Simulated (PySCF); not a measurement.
Reproducing measurements on CH3Cl

**Experimental background.**

From NIST CCCBDB Release 22 (SRD 101), experimental polarizabilities, for the gas: mean polarisability 4.416 Å³.

NIST CCCBDB lists, for the gas: vertical first ionisation energy 11.29 eV.

Wang, Chong, Molecules 2025, 30, 2887 (The role of exchange energy in modeling core-electron binding energies of strongly polar bonds) lists, for the gas: C 1s binding energy of C1 292.43 eV.

From Thomas, Saethre, Boerve, Bozek, Huttula, Kukk, J. Phys. Chem. A 2004, 108, 4983 (carbon 1s photoelectron spectroscopy of halomethanes), for the gas: C 1s binding energy of C1 292.43 eV.

How close the calculation comes is told at the end.

Species: CH₃Cl.
SMILES with atom numbers: `[CH3:1][Cl:2]` (hydrogens: H3, H4, H5 on C1)

Structure used (PBE0-D3(BJ)/def2-TZVP), in Å, numbered top down from 1:
```xyz
5
CH3Cl angstrom
C     -0.138   -0.006   -0.016
Cl     1.632   -0.013    0.090
H     -0.530    0.643    0.763
H     -0.426    0.366   -0.997
H     -0.499   -1.022    0.123
```

Runs made with PySCF (gas phase, on this PBE0-D3(BJ)/def2-TZVP geometry; non-relativistic but for the core-level run):

| level | job | basis functions | wall time |
| --- | --- | --- | --- |
| CAM-B3LYP/aug-cc-pVTZ | 10 singlets by full TDDFT, 4 Tamm–Dancoff triplets, polarisability | 165 | 3.7 s |
| PBE0/aug-cc-pVTZ | 10 singlets by full TDDFT, 4 Tamm–Dancoff triplets, polarisability, dynamic polarisability | 165 | 3.6 s |
| wB97X-D/aug-cc-pVTZ | 10 singlets by full TDDFT, 4 Tamm–Dancoff triplets, polarisability, ΔSCF ions | 165 | 6.6 s |
| B97-2/pcSseg-2 | shieldings | 121 | 2.0 s |
| delta-SCF UKS SCAN, pcX-3 on the ionised atom, pcseg-2 elsewhere, spin-free X2C | ΔSCF core ionisation, 3 holes | 171 | 6.9 s |

Hardware: Intel Xeon 6975P-C, one thread (shared host).

## Comparison

**Mean polarisability.** Measured: 4.416 Å³ (NIST CCCBDB Release 22 (SRD 101), experimental polarizabilities).

| level | computed (Å³) | computed − measured (Å³) | % (from the printed values) |
| --- | --- | --- | --- |
| CAM-B3LYP/aug-cc-pVTZ | 4.358 | -0.058 | -1 |
| PBE0/aug-cc-pVTZ | 4.352 | -0.064 | -1 |
| wB97X-D/aug-cc-pVTZ | 4.363 | -0.053 | -1 |

Closest is wB97X-D/aug-cc-pVTZ (-0.053 Å³), furthest PBE0/aug-cc-pVTZ (-0.064 Å³); one molecule doesn't rank methods. All 3 levels lie below the measurement. The computed values are static and purely electronic, with core orbitals frozen in the response (1 au = 0.148185 Å³). The table of measured values doesn't say here whether a value is static or optical, or holds a vibrational part.

**Vertical first ionisation energy.** Measured: 11.29 eV (NIST CCCBDB).

```
                         level  computed (eV)  computed − measured (eV)
      ΔSCF wB97X-D/aug-cc-pVTZ          11.30                     +0.01
−ε(HOMO) CAM-B3LYP/aug-cc-pVTZ           9.91                     -1.38
     −ε(HOMO) PBE0/aug-cc-pVTZ           8.49                     -2.80
  −ε(HOMO) wB97X-D/aug-cc-pVTZ          10.40                     -0.89
       −ε(HOMO) B97-2/pcSseg-2           8.22                     -3.07
```

The computed energies are vertical. Orbital energies are listed beside them and aren't ranked. Spin–orbit splitting of the ion isn't included.

**Core binding energies.** Delta-SCF UKS SCAN, pcX-3 on the ionised atom, pcseg-2 elsewhere, spin-free X2C in PySCF.

```csv
level and atom,computed (eV),measured (eV),computed − measured (eV)
"C 1s, C1",292.49,292.43 and 292.43,+0.06
```

Sources, in the order of the opening: Wang, Chong, Molecules 2025, 30, 2887 (The role of exchange energy in modeling core-electron binding energies of strongly polar bonds); Thomas, Saethre, Boerve, Bozek, Huttula, Kukk, J. Phys. Chem. A 2004, 108, 4983 (carbon 1s photoelectron spectroscopy of halomethanes). The computed values are vertical, without vibrational structure; measured positions hang on the energy calibration. 

No measured geometry was used, and the causes of the misses weren't examined.
